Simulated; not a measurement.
CaB6:
```cif
data_B6Ca
_chemical_formula_sum 'Ca1 B6'
_space_group_name_H-M_alt 'Pm-3m'
_space_group_IT_number 221
_space_group_name_Hall '-P 4 2 3'
_cell_length_a 4.13711
_cell_length_b 4.13711
_cell_length_c 4.13711
_cell_angle_alpha 90.000
_cell_angle_beta 90.000
_cell_angle_gamma 90.000
loop_
_atom_site_label
_atom_site_type_symbol
_atom_site_symmetry_multiplicity
_atom_site_Wyckoff_symbol
_atom_site_fract_x
_atom_site_fract_y
_atom_site_fract_z
_atom_site_occupancy
Ca1 Ca 1 b 0.50000 0.50000 0.50000 1
B1 B 6 e 0.00000 0.00000 0.29804 1
```

Relaxed with r²SCAN. DFT-r²SCAN with PAW potentials gives no gap.

### Question
What gap does HSE06 give on the same cell (PAW)?

### Answer
0.38 eV. The hybrid was solved on a coarser mesh and at special points; its gap is the smallest among all of these. On such a mesh it can open a false gap in a semimetal.

| k | v1 r²SCAN | c1 r²SCAN | v1 HSE06 | c1 HSE06 |
|---|---|---|---|---|
| Γ | -0.38 | 2.94 | (withheld) | (withheld) |
| R | -1.19 | 4.74 | (withheld) | (withheld) |
| M | -1.62 | 3.24 | (withheld) | (withheld) |
| X | -0.05 | 0.02 | 0.00 | 0.38 |

### Question
Top valence (v1) and lowest conduction level (c1) in eV from each method's valence maximum (which need not be a listed point): supply the withheld HSE06 values.

### Answer

- R, v1 HSE06: -1.44
- R, c1 HSE06: 4.87
- M, v1 HSE06: -1.88
- M, c1 HSE06: 3.69
- Γ, v1 HSE06: -0.40
- Γ, c1 HSE06: 3.51

Cost on shared cores: the r²SCAN run (SCF on a 10×10×10 mesh, then bands and DOS) very roughly 30 core-seconds, the HSE06 run (SCF on 4×4×4, then a few points) roughly 40 core-seconds; the tasks are unlike.

Symmetry was held in the r²SCAN relaxation. The measured gap is 1.00 eV (temperature not stated; as given in Zhigang Wu, D. J. Singh, R. E. Cohen, Physical Review B (2004), arXiv:cond-mat/0401246), which this level misses.

Potentials: the later of the program's two PAW sets.
